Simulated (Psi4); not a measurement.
# M06-L/cc-pVTZ run of NF3 (nitrogen trifluoride)

Aim: the vertical ionisation energy of NF3 (nitrogen trifluoride) at M06-L/cc-pVTZ, from 2 runs. 

The results are computed with Psi4 1.11.

**The experiment to reproduce.**

From NIST CCCBDB, for the gas: dipole moment 0.23 D.

The results are compared with them further down.

### 1 The molecule

The species is NF3 (4 atoms), meant as a singlet with charge 0. SMILES: `FN(F)F`. The shape is that of a PBE0-D4/def2-TZVP optimisation.

Bond lengths: F1–N2 1.360 Å, N2–F3 1.360 Å, N2–F4 1.360 Å. Angles: F1–N2–F3 102.1°, F1–N2–F4 102.1°, F3–N2–F4 102.1°.

### 2 Energy and forces at M06-L/cc-pVTZ

The input, f3n.xyz:

```xyz
4
F3N
F      0.614010     0.000340     1.066930
N      0.353420    -0.074150    -0.266250
F     -0.636280    -1.006490    -0.312240
F     -0.331150     1.080310    -0.488440
```

The input, job.py:

```python
import psi4

psi4.set_memory(2200000000)
psi4.set_num_threads(1)
psi4.set_output_file('f3n.out', False)

with open('f3n.xyz') as f:
    atoms = ''.join(f.readlines()[2:])
mol = psi4.geometry('0 1\n' + atoms + 'symmetry c1\nno_reorient\nno_com')

options = {'basis': 'cc-pVTZ', 'puream': True, 'e_convergence': 1e-09, 'd_convergence': 1e-08, 'scf_type': 'pk', 'dft_radial_points': 99, 'dft_spherical_points': 590}
psi4.set_options(options)

result, w = psi4.gradient('m06-l', return_wfn=True)
print('gradient / Eh bohr^-1')
print(result.np.round(6))
print(f'energy = {w.energy():.10f} Eh')
```

Launch:

```sh
$ python job.py
```

f3n.out:

```text
[...]
  Running in c1 symmetry.
[...]
  Nuclear repulsion =  134.276059580442933
[...]
  Multiplicity = 1
[...]
  Nalpha       = 17
  Nbeta        = 17
[...]
    Number of basis functions: 120
[...]
   @RKS iter   1:  -354.10315412777641   -2.08315e-01   3.86260e-03 DIIS/ADIIS
[...]
   @RKS iter  10:  -354.15798727940029   -3.50155e-11   5.41243e-09 DIIS
[...]
    Orbital Energies [Eh]
    ---------------------
    Doubly Occupied:
       1A    -24.576266     2A    -24.576253     3A    -24.576237
       4A    -14.465474     5A     -1.352497     6A     -1.227147
       7A     -1.227130     8A     -0.793835     9A     -0.599652
      10A     -0.599645    11A     -0.539363    12A     -0.448054
      13A     -0.448047    14A     -0.403652    15A     -0.403642
      16A     -0.388019    17A     -0.314319
[...]
  @RKS Final Energy:  -354.15798727940029
   => Energetics <=
    Nuclear Repulsion Energy =            134.2760595804429329
    One-Electron Energy =                -758.4359672331972888
    Two-Electron Energy =                 308.1142209379436849
    DFT Exchange-Correlation Energy =     -38.1123005645896384
    Empirical Dispersion Energy =           0.0000000000000000
    VV10 Nonlocal Energy =                  0.0000000000000000
    Total Energy =                       -354.1579872794002881
[...]
 Multipole Moments:
 ------------------------------------------------------------------------------------
     Multipole            Electronic (a.u.)      Nuclear  (a.u.)        Total (a.u.)
 ------------------------------------------------------------------------------------
 L = 1.  Multiply by 2.5417464519 to convert [e a0] to [Debye]
 Dipole X            :          1.3729878           -1.3357340            0.0372538
 Dipole Y            :         -0.2881533            0.2804165           -0.0077368
 Dipole Z            :         -1.0343356            1.0062792           -0.0280564
 Magnitude           :                                                    0.0472744
[...]
  -Total Gradient:
     Atom            X                  Y                   Z
    ------   -----------------  -----------------  -----------------
       1       -0.001587912480    -0.000921287093    -0.013719934272
       2       -0.016598502695     0.003493259792     0.012507310145
       3        0.010570945551     0.008950913208    -0.000268676851
       4        0.007640264702    -0.011421997786     0.001448735108
[...]
```

The script printed:

```text
gradient / Eh bohr^-1
[[-0.001588 -0.000921 -0.01372 ]
 [-0.016599  0.003493  0.012507]
 [ 0.010571  0.008951 -0.000269]
 [ 0.00764  -0.011422  0.001449]]
energy = -354.1579872794 Eh
```

It took 32 s on 1 thread of Intel Xeon 6975P-C (Granite Rapids), shared host; peak memory 0.78 GiB.

### 3 The doublet cation: a single-point energy at UM06-L/cc-pVTZ

The input, f3n.in:

```
memory 2.2 GB

molecule molecule1 {
  1 2
  F      0.614010     0.000340     1.066930
  N      0.353420    -0.074150    -0.266250
  F     -0.636280    -1.006490    -0.312240
  F     -0.331150     1.080310    -0.488440
  units angstrom
  symmetry c1
  no_reorient
  no_com
}

set globals {
  basis cc-pVTZ
  reference uks
  puream true
  e_convergence 1e-09
  d_convergence 1e-08
  scf_type pk
  dft_radial_points 99
  dft_spherical_points 590
  maxiter 100
}

energy_value, wavefunction = energy("m06-l", return_wfn=True)
oeprop(wavefunction, "MAYER_INDICES", "QUADRUPOLE", "MULLIKEN_CHARGES")
```

Launch:

```sh
$ psi4 -i f3n.in -o f3n.out -n 1
```

f3n.out (excerpt; [...] marks lines left out):

```text
[...]
  Running in c1 symmetry.
[...]
  Nuclear repulsion =  134.276059580442933
[...]
  Multiplicity = 2
[...]
  Nalpha       = 17
  Nbeta        = 16
[...]
    Number of basis functions: 120
[...]
   @UKS iter   1:  -353.58393573305540    3.10904e-01   4.35313e-03 DIIS/ADIIS
[...]
   @UKS iter  13:  -353.67974538036350   -7.38964e-13   1.37271e-09 DIIS
[...]
   @S^2 Observed:                7.550220516E-01
[...]
  @UKS Final Energy:  -353.67974538036350
   => Energetics <=
    Nuclear Repulsion Energy =            134.2760595804429329
    One-Electron Energy =                -746.5074529303872168
    Two-Electron Energy =                 296.1752839934630401
    DFT Exchange-Correlation Energy =     -37.6236360238822982
    Empirical Dispersion Energy =           0.0000000000000000
    VV10 Nonlocal Energy =                  0.0000000000000000
    Total Energy =                       -353.6797453803634994
[...]
 Multipole Moments:
 ------------------------------------------------------------------------------------
     Multipole            Electronic (a.u.)      Nuclear  (a.u.)        Total (a.u.)
 ------------------------------------------------------------------------------------
 L = 1.  Multiply by 2.5417464519 to convert [e a0] to [Debye]
 Dipole X            :          1.5655266           -1.3357340            0.2297926
 Dipole Y            :         -0.3285955            0.2804165           -0.0481790
 Dipole Z            :         -1.1793921            1.0062792           -0.1731129
 Magnitude           :                                                    0.2917087
 L = 2.  Multiply by 1.3450342976 to convert [e a0^2] to [Debye ang]
 Quadrupole XX       :        -43.5418729           31.7754329          -11.7664401
 Quadrupole XY       :         -8.3512370            8.4363529            0.0851160
[...]
  Mulliken Charges: (a.u.)
   Center  Symbol    Alpha    Beta     Spin     Total
       1     F     4.54306  4.35353  0.18952  0.10341
       2     N     3.37083  2.93942  0.43141  0.68975
       3     F     4.54306  4.35351  0.18955  0.10342
       4     F     4.54305  4.35353  0.18951  0.10342
   Total alpha = 17.00000, Total beta = 16.00000, Total charge =  1.00000
  Mayer Bond Indices:
  Total Bond Index:
  Irrep: 1 Size: 4 x 4
[...]
```

It took 33 s on 1 thread of Intel Xeon 6975P-C (Granite Rapids), shared host; peak memory 0.78 GiB.

### 4 Summary of results

Level: M06-L/cc-pVTZ.

| quantity | value |
| --- | --- |
| singlet NF3: total energy | -354.15799 Eh |
| singlet NF3: dipole moment | 0.12 D |
| singlet NF3: HOMO energy | -8.55 eV |
| singlet NF3: LUMO energy | -0.04 eV |
| singlet NF3: HOMO–LUMO gap | 8.51 eV |
| singlet NF3: largest force on an atom | 1.084 eV/Å |
| doublet cation: total energy | -353.67975 Eh |
| doublet cation: HOMO energy (highest over α and β) | -19.25 eV |
| doublet cation: LUMO energy (lowest over α and β) | -17.32 eV |
| doublet cation: ⟨S²⟩ | 0.755 |
| vertical ionisation energy (to the doublet cation) | 13.014 eV |

In words: Removing an electron at fixed nuclei costs 13.01 eV (1256 kJ/mol). The largest force (singlet NF3) is 1.08 eV/Å: the shape isn't a stationary point for this species at this level. The negative HOMO energy of the first species, 8.55 eV, lies 4.46 eV below that difference. At M06-L/cc-pVTZ: The measured dipole moment is 0.23 D (NIST CCCBDB); the computed value is 0.11 D (48 %) too low.
